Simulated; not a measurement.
## Zr3N4: computed property card

Zr₃N₄:
```
CELL_PARAMETERS angstrom
     -3.38812     3.38812     3.38812
      3.38812    -3.38812     3.38812
      3.38812     3.38812    -3.38812
ATOMIC_POSITIONS crystal
  N  0.12949 0.12949 0.12949
  N  0.87051 0.50000 0.00000
  N  0.50000 0.00000 0.37051
  N  0.00000 0.87051 0.50000
  N  0.37051 0.50000 0.00000
  N  0.62949 0.62949 0.62949
  N  0.00000 0.37051 0.50000
  N  0.50000 0.00000 0.87051
  Zr 0.25000 0.62500 0.37500
  Zr 0.37500 0.25000 0.62500
  Zr 0.75000 0.87500 0.12500
  Zr 0.12500 0.75000 0.87500
  Zr 0.62500 0.37500 0.25000
  Zr 0.87500 0.12500 0.75000
```

Space group I-43d (No. 220); conventional cell a = 6.7762 Å, b = 6.7762 Å, c = 6.7762 Å, α = 90.00°, β = 90.00°, γ = 90.00°.

Method: r²SCAN in a plane-wave PAW code. Geometry: relaxed at this level of theory. Other levels are named where they apply.

### Cell and energy

```yaml
volume_per_atom: 11.11 Å³
density: 7.04 g/cm³
Formation energy from the elements (no fitted shifts): -1.74 eV/atom
```

### Electronic structure

```yaml
band_gap: 1.01 eV (direct)
valence_band_maximum: at Γ
conduction_band_minimum: at Γ
Electron effective mass, band 1 of 2 at the edge: 0.47 along [100], 0.43 along [110], 0.40 along [111] (mₑ)
Electron effective mass, band 2 of 2 at the edge: 0.35 along [100], 0.37 along [110], 0.40 along [111] (mₑ)
Hole effective mass, band 1 of 3 at the edge: 1.4 along [100], 1.4 along [110], 0.78 along [111] (mₑ)
Hole effective mass, band 2 of 3 at the edge: 1.4 along [100], 0.64 along [110], 0.78 along [111] (mₑ)
Hole effective mass, band 3 of 3 at the edge: 0.24 along [100], 0.31 along [110], 0.34 along [111] (mₑ)
Hole effective mass with spin–orbit coupling, band 1 of 2 at the edge: 1.4 along [100], 0.91 along [110], 0.78 along [111] (mₑ)
Hole effective mass with spin–orbit coupling, band 2 of 2 at the edge: 0.34 along [100], 0.39 along [110], 0.41 along [111] (mₑ)
HSE06 gap on the r²SCAN cell: 1.56 eV
Gap with spin–orbit coupling: 0.98 eV
```

### Mechanics

```yaml
Bulk modulus (Birch–Murnaghan fit): 188 GPa
Pressure derivative B′: 8.5
Elastic constants (relaxed ions, GPa): C11 = 363, C12 = 110, C44 = 101
mechanical_stability: stable (all eigenvalues of C positive)
hill_bulk_and_shear_moduli: 194 and 110 GPa
Young's modulus: 278 GPa
Poisson's ratio: 0.26
debye_temperature_from_the_elastic_constants: 587 K
Piezoelectric stress constants (proper, relaxed ions, C/m²): e14 = e25 = e36 = -0.87
```

### Dielectric response

```yaml
Electronic dielectric constant ε∞ (DFPT): 11.3
Static dielectric constant ε0 (ions relaxed, cell fixed): 44.0
Born charges (a third of the trace): N -3.83, Zr +5.11 e
Largest static χ(2) component: 8.2 pm/V
```

### Phonons

```yaml
Highest zone-centre frequency (without LO–TO term): 83.8 meV
zone_centre_stability: no imaginary mode at Γ
```

### Charges

```yaml
bader_charges: N -1.73, Zr +2.31 e
```

Measured values beside these (the calculation is for a static lattice, so differences also hold thermal and zero-point effects unless the basis says static lattice):

| quantity | measured | r²SCAN | basis and source |
|---|---|---|---|
| gap (eV) | 1.60 | 1.01 (0.98 with spin–orbit coupling); HSE06 1.56 | N 1s X-ray absorption and emission; sample bears oxygen; temperature not stated; as given in Mikhail Yablonskikh, Dmytro Dzivenko, Judith Bourguille et al., physica status solidi (a) (2013), doi:10.1002/pssa.201330338 |

Symmetry was held in the r²SCAN relaxation. No spin polarisation was allowed. Signs of piezoelectric constants follow the polarity of the cell as given. The references are the lowest solids computed at this level, not always the standard phases (solids in place of the gases). Scalar-relativistic: spin–orbit coupling is off unless named, which matters more the heavier the elements.

Potentials: the later of the program's two PAW sets.
